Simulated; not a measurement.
Lattice constant a of some elemental metals

Method: rVV10 (plane waves, PAW). References are measured values corrected to a static lattice or taken at low temperature (these still hold zero-point motion). The table is a random draw of 8 from 24 solids with such references.

Values in Å.

```tsv
solid	reference	rVV10	error (%)
bcc Ta	3.299	3.338	+1.18
fcc Sr	6.045	5.946	-1.64
bcc Ba	4.995	4.921	-1.48
bcc Li	3.449	3.411	-1.10
fcc Pd	3.876	3.978	+2.63
fcc Rh	3.794	3.866	+1.90
bcc Rb	5.576	5.471	-1.88
fcc Au	4.062	4.197	+3.32
```

Over these 8 solids the mean error is +0.37 %, the mean absolute error 1.89 % (median 1.76 %), and the worst case fcc Au at +3.32 %; the value is too high in 4 of 8 cases. Over all 24 the mean error is +0.45 % and the mean absolute error 1.71 % (median 1.56 %).

All these references are brought to a static lattice.

Spin–orbit coupling is left out, also for the solids with elements from indium on (bcc Ta, bcc Ba, fcc Au); its size isn't shown.

Differences are worked out from the printed values.

The program's density-functional and Hartree–Fock values are scalar-relativistic unless marked +SOC, with PAW data made under PBE.

The program's runs of these crystals have no spin polarisation.

Not in this set, of the elemental metals with a reference value in our tables and a result at some level: 19 for a reference at room or unstated temperature (hcp Be, hcp Cd, hcp Co, hcp Hf, body-centred tetragonal In and 14 more); 1 for a magnetic order that the level lost (rVV10) (antiferromagnetic bcc Cr). These can be a level's worst cases. Values held back for tests aren't counted. Layered and molecular crystals are counted apart. The metals Ce to Yb are counted apart.

References as tabulated in Mejia-Rodriguez and Trickey (2018), arXiv:1807.09216; Csonka et al. (2009), arXiv:0903.4037.
